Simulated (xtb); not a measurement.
xtb input (GFN1-xTB):

```bash
xtb mol.xyz --gfn 1 --sp --chrg -1 --uhf 0
```
mol.xyz:
```
8

O      0.00797430     0.03127390     1.17113953
C      0.01594649     1.23699325     0.39861600
C     -0.00912020    -1.05942675     0.35440347
C      0.00238201     0.77005062    -0.90890318
C     -0.01334858    -0.66592199    -0.94516083
H     -0.01658194    -2.03380540     0.82240935
H      0.00366830     1.41506903    -1.77894846
H     -0.02603907    -1.32162564    -1.80630991
```

Output:

```
-----------------------------------------------------------
     |                   =====================                   |
     |                           x T B                           |
     |                   =====================                   |
     |                         S. Grimme                         |
     |          Mulliken Center for Theoretical Chemistry        |
     |                    University of Bonn                     |
      -----------------------------------------------------------

   xtb is free software: you can redistribute it and/or modify it under
   the terms of the GNU Lesser General Public License as published by
   the Free Software Foundation, either version 3 of the License, or
   (at your option) any later version.

   xtb is distributed in the hope that it will be useful,
   but WITHOUT ANY WARRANTY; without even the implied warranty of
   MERCHANTABILITY or FITNESS FOR A PARTICULAR PURPOSE.  See the
   GNU Lesser General Public License for more details.

   Cite this work as:
   * C. Bannwarth, E. Caldeweyher, S. Ehlert, A. Hansen, P. Pracht,
     J. Seibert, S. Spicher, S. Grimme, WIREs Comput. Mol. Sci., 2020, 11,
     e01493. DOI: 10.1002/wcms.1493

   for GFN2-xTB:
   * C. Bannwarth, S. Ehlert and S. Grimme., J. Chem. Theory Comput., 2019,
     15, 1652-1671. DOI: 10.1021/acs.jctc.8b01176
   for GFN1-xTB:
   * S. Grimme, C. Bannwarth, P. Shushkov, J. Chem. Theory Comput., 2017,
     13, 1989-2009. DOI: 10.1021/acs.jctc.7b00118
   for GFN0-xTB:
   * P. Pracht, E. Caldeweyher, S. Ehlert, S. Grimme, ChemRxiv, 2019, preprint.
     DOI: 10.26434/chemrxiv.8326202.v1
   for GFN-FF:
   * S. Spicher and S. Grimme, Angew. Chem. Int. Ed., 2020, 59, 15665-15673.
     DOI: 10.1002/anie.202004239

   for ALPB and GBSA implicit solvation:
   * S. Ehlert, M. Stahn, S. Spicher, S. Grimme, J. Chem. Theory Comput.,
     2021, 17, 4250-4261. DOI: 10.1021/acs.jctc.1c00471

   for ddCOSMO and CPCM-X implicit solvation:
   * M. Stahn, S. Ehlert, S. Grimme, J. Phys. Chem. A,
     2023, XX, XXXX-XXXX. DOI: 10.1021/acs.jpca.3c04382

   for DFT-D4:
   * E. Caldeweyher, C. Bannwarth and S. Grimme, J. Chem. Phys., 2017,
     147, 034112. DOI: 10.1063/1.4993215
   * E. Caldeweyher, S. Ehlert, A. Hansen, H. Neugebauer, S. Spicher,
     C. Bannwarth and S. Grimme, J. Chem. Phys., 2019, 150, 154122.
     DOI: 10.1063/1.5090222
   * E. Caldeweyher, J.-M. Mewes, S. Ehlert and S. Grimme, Phys. Chem. Chem. Phys.
     2020, 22, 8499-8512. DOI: 10.1039/D0CP00502A

   for sTDA-xTB:
   * S. Grimme and C. Bannwarth, J. Chem. Phys., 2016, 145, 054103.
     DOI: 10.1063/1.4959605

   in the mass-spec context:
   * V. Asgeirsson, C. Bauer and S. Grimme, Chem. Sci., 2017, 8, 4879.
[...]
      -------------------------------------------------------------
                  HL-Gap            0.1268907 Eh            3.4529 eV
             Fermi-level           -0.0453817 Eh           -1.2349 eV

 SCC (total)                   0 d,  0 h,  0 min,  0.009 sec
 SCC setup                      ...        0 min,  0.000 sec (  1.705%)
 Dispersion                     ...        0 min,  0.000 sec (  0.885%)
 classical contributions        ...        0 min,  0.000 sec (  0.388%)
 integral evaluation            ...        0 min,  0.003 sec ( 28.310%)
 iterations                     ...        0 min,  0.003 sec ( 29.357%)
 molecular gradient             ...        0 min,  0.003 sec ( 36.277%)
 printout                       ...        0 min,  0.000 sec (  2.800%)

         :::::::::::::::::::::::::::::::::::::::::::::::::::::
         ::                     SUMMARY                     ::
         :::::::::::::::::::::::::::::::::::::::::::::::::::::
         :: total energy             -14.884428228258 Eh    ::
         :: gradient norm              0.035802659653 Eh/a0 ::
         :: HOMO-LUMO gap              3.452871500871 eV    ::
         ::.................................................::
         :: SCC energy               -15.048541274403 Eh    ::
         :: -> electrostatic           0.151839720451 Eh    ::
         :: repulsion energy           0.166439910222 Eh    ::
         :: dispersion energy         -0.002326864078 Eh    ::
         :: halogen bond corr.         0.000000000000 Eh    ::
         :: add. restraining           0.000000000000 Eh    ::
         :: total charge              -1.000000000000 e     ::
         :::::::::::::::::::::::::::::::::::::::::::::::::::::

           -------------------------------------------------
          |                Property Printout                |
           -------------------------------------------------

    * Orbital Energies and Occupations

         #    Occupation            Energy/Eh            Energy/eV
      -------------------------------------------------------------
         1        2.0000           -0.5445456             -14.8178
         2        2.0000           -0.4271454             -11.6232
         3        2.0000           -0.4116126             -11.2005
         4        2.0000           -0.3677904             -10.0081
         5        2.0000           -0.3538489              -9.6287
         6        2.0000           -0.3358165              -9.1380
         7        2.0000           -0.3277982              -8.9198
         8        2.0000           -0.2753106              -7.4916
         9        2.0000           -0.2575984              -7.0096
        10        2.0000           -0.2395809              -6.5193
        11        2.0000           -0.1996268              -5.4321
        12        2.0000           -0.1416874              -3.8555
        13        2.0000           -0.1088270              -2.9613 (HOMO)
        14                          0.0180637               0.4915 (LUMO)
        15                          0.0701255               1.9082
        16                          0.0978516               2.6627
        17                          0.1099956               2.9931
Note: The following floating-point exceptions are signalling: IEEE_DENORMAL
normal termination of xtb
        18                          0.1392455               3.7891
        19                          0.3277176               8.9176
        20                          0.4002217              10.8906
        21                          0.4437423              12.0748
        22                          0.4882161              13.2850
        23                          0.5754595              15.6591
        24                          0.6310645              17.1721
       ...                                ...                  ...
        26                          0.9068748              24.6773
      -------------------------------------------------------------
                  HL-Gap            0.1268907 Eh            3.4529 eV
             Fermi-level           -0.0453817 Eh           -1.2349 eV

  Mulliken/CM5 charges         n(s)   n(p)   n(d)
     1O    -0.41321 -0.47658   1.715  4.698  0.000
     2C    -0.26183 -0.24429   1.400  2.862  0.000
     3C     0.12635  0.09906   0.984  2.890  0.000
     4C    -0.12206 -0.17031   1.039  3.084  0.000
     5C    -0.14329 -0.19460   1.046  3.097  0.000
     6H    -0.05715  0.00502   1.057  0.000  0.000
     7H    -0.07713 -0.02179   1.077  0.000  0.000
     8H    -0.05169  0.00349   1.052  0.000  0.000

Wiberg/Mayer (AO) data.
largest (>0.10) Wiberg bond orders for each atom

 ---------------------------------------------------------------------------
     #   Z sym  total        # sym  WBO       # sym  WBO       # sym  WBO
 ---------------------------------------------------------------------------
     1   8 O    2.240 --     3 C    1.092     2 C    1.006
     2   6 C    2.860 --     4 C    1.619     1 O    1.006     3 C    0.168
     3   6 C    3.906 --     5 C    1.611     1 O    1.092     6 H    0.971
                             2 C    0.168
     4   6 C    3.950 --     2 C    1.619     5 C    1.262     7 H    0.979
     5   6 C    3.968 --     3 C    1.611     4 C    1.262     8 H    0.979
     6   1 H    1.013 --     3 C    0.971
     7   1 H    1.027 --     4 C    0.979
     8   1 H    1.005 --     5 C    0.979
 ---------------------------------------------------------------------------

Topologies differ in total number of bonds
Writing topology from bond orders to xtbtopo.mol

 dipole moment from electron density (au)
     X       Y       Z
  -0.0219  -1.6279  -0.6661  total (Debye):    4.471

           -------------------------------------------------
          | TOTAL ENERGY              -14.884428228258 Eh   |
          | GRADIENT NORM               0.035802659653 Eh/α |
          | HOMO-LUMO GAP               3.452871500871 eV   |
           -------------------------------------------------

------------------------------------------------------------------------
------------------------------------------------------------------------
 total:
 SCF:
```
